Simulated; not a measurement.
# SiO (SMILES O=[Si]), run twice

Aim: a geometry optimisation of SiO at BCCD/pcseg-1.

The calculation is run with an electronic-structure code.

10 further runs of the same task are left out: 1 for a known fault of the program, 9 set aside as unsound or not needed.

**Experimental background.**

The adiabatic ionisation energy of gaseous SiO is estimated as $11.59 \pm 0.01$ eV from 1+1 REMPI of a laser-ablated plume in a Paul trap, allowing for a lowering of the threshold by the trap field of at most about 17 meV [1]. An earlier photoelectron value, quoted in the same work, is $11.61 \pm 0.01$ eV [1]. The two agree within their uncertainties, though the photoelectron value is reported to disagree with an earlier fit to a Rydberg series [1].

The $A\,^1\Pi \leftarrow X\,^1\Sigma^+$ absorption of SiO in solid neon is a vibrational progression that starts at about 235 nm at 6 K [2] and extends to shorter wavelengths. A very weak progression from laser-vaporised $\mathrm{Mg_2SiO_4}$, also in neon, originates at 234 nm at 6.3 K [3]. In the gas, REMPI places the (5,0) band at 213.977 nm and the (6,0) band at 210.47 nm [1]. These are origins and single vibronic bands, not vertical excitation energies.

The Si–O stretching fundamental in solid neon lies at 1228 $\mathrm{cm^{-1}}$ at 6.3 K [3]; a second study, at 6.5 K, finds 1228.5 $\mathrm{cm^{-1}}$ in one experiment and 1228.0 $\mathrm{cm^{-1}}$ in the others [4]. Anharmonicity puts the harmonic wavenumber of the free molecule roughly 12 $\mathrm{cm^{-1}}$ above its fundamental.

Sources

[1] "IP determination and 1+1 REMPI spectrum of SiO at 210-220 nm with implications for SiO$^{+}$ ion trap loading" (2017, arXiv:1710.08905)
[2] "Formation of silicon oxide grains at low temperature" (2013, arXiv:1312.5517)
[3] "Cold condensation of dust in the ISM" (2015, arXiv:1502.00388)
[4] "Separate silicate and carbonaceous solids formed from mixed atomic and molecular species diffusing in neon ice" (2020, arXiv:2002.10728)

This is context; the session makes no direct comparison.

## (1) The molecule

The species is SiO (2 atoms), meant as a singlet with charge 0. As SMILES, `O=[Si]`. Geometry: relaxed at PBE0-D4/def2-TZVP. The run starts from this shape.

Bond lengths: O1–Si2 1.509 Å.

## (2) Try one

Input file input.yaml:

```yaml
crystal:
  periodic: [false, false, false]
  atoms:
    - {symbol: O, position_ang: [-0.640700, 0.231500, -0.324000]}
    - {symbol: Si, position_ang: [0.640700, -0.231500, 0.324000]}
basis:
  gaussian:
    orbitals: pcseg-1.json
    fitting: {mean_field: STO-3G}
correlation:
  method: bccd
  electrons: outside_noble_gas
relax:
  max_steps: 40
  f_tol: 0.02
```

The basis set pcseg-1 is read from a file made from the Basis Set Exchange's data (not shown).

Command:

```sh
$ dft run input.yaml --threads 1 --pin off --max-ram 2610MiB --events-out events.jsonl --progress --plain --runs-dir runs
```

Output:

```text
Warning: RAYON_NUM_THREADS=1 ignored (pool sized by the plan → 1); use --threads N
The last accepted step is kept in runs//last_step.txt (removed where the run ends without a failure and the disk answers)
[... 10 lines left out ...]
6 core orbitals not correlated: weight in the atoms' cores, before any rotation towards them, 0.999 or more for the frozen orbitals, at most 0.000 for the correlated occupied ones
[... 39 lines left out ...]
6 core orbitals not correlated: weight in the atoms' cores, before any rotation towards them, 0.999 or more for the frozen orbitals, at most 0.000 for the correlated occupied ones
[... 35 lines left out ...]
Total energy: -9850.20398531 eV, -361.9883197522 hartree
[... 2 lines left out ...]
Dipole moment:     0.399313    -0.144281     0.201931 e Å
```

Wall time 1 s (1 thread of Arm Neoverse V1, shared host).

## (3) Diagnosis

The run finished; that doesn't make the result usable.

What is wrong: the fitting set doesn't suit the orbital basis or method. To mend it: integral approximation default in place of STO-3G.

## (4) Try two

input.yaml, as its differences from that of step 2:

```diff
@@ -8,3 +8,2 @@
     orbitals: pcseg-1.json
-    fitting: {mean_field: STO-3G}
 correlation:
@@ -13,3 +12,2 @@
 relax:
-  max_steps: 40
   f_tol: 0.02
```

The basis set pcseg-1 is read from a file made from the Basis Set Exchange's data (not shown).

Command:

```sh
$ dft run input.yaml --threads 1 --pin off --max-ram 2610MiB --events-out events.jsonl --progress --plain --runs-dir runs
```

Output:

```text
Warning: RAYON_NUM_THREADS=1 ignored (pool sized by the plan → 1); use --threads N
[... 1 set-up line as earlier in the session ...]
[... 11 lines left out ...]
6 core orbitals not correlated: weight in the atoms' cores, before any rotation towards them, 1.000 or more for the frozen orbitals, at most 0.000 for the correlated occupied ones
[... 38 lines left out ...]
6 core orbitals not correlated: weight in the atoms' cores, before any rotation towards them, 1.000 or more for the frozen orbitals, at most 0.000 for the correlated occupied ones
[... 33 lines left out ...]
Total energy: -9905.50373042 eV, -364.0205479012 hartree
[... 2 lines left out ...]
Dipole moment:     0.552268    -0.199548     0.279280 e Å
```

Wall time 2.1 s (1 thread of Arm Neoverse V1, shared host).

The path in brief:

```csv
step,energy from the first frame kept (eV),largest force (eV/Å)
1,0.0000,0.9427
2,-0.0056,0.4136
3,-0.0070,0.0113
```

After the run. Bond lengths: O1–Si2 1.524 Å.

## (5) Results

Level: BCCD/pcseg-1.

| quantity | value |
| --- | --- |
| total energy at the end | -364.02055 Eh |
| dipole moment (correlated density) | 3.12 D |
| correlation energy (6 core orbitals frozen) | -273.2 mEh |
| bond length | 1.524 Å |

The first attempt's energy was +55.300 eV off this one. The optimisation took 2 steps and changed the energy by -0.007 eV.
